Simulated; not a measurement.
**Question.** Rb (bcc (W type), space group No. 229) is relaxed with plane-wave PAW LDA. What lattice parameters of the conventional cell result?

**Answer.** a = 5.371 Å.

Measured, for comparison: a (Å) 5.576 [static lattice; 0 K; as given in Gábor I. Csonka, John P. Perdew, Adrienn Ruzsinszky et al., Physical Review B (2009), arXiv:0903.4037] against 5.371. The calculation is for a static lattice.

Space group Im-3m (bcc (W type)). Symmetry was held in the LDA relaxation.

Potentials: the later of the program's two PAW sets.
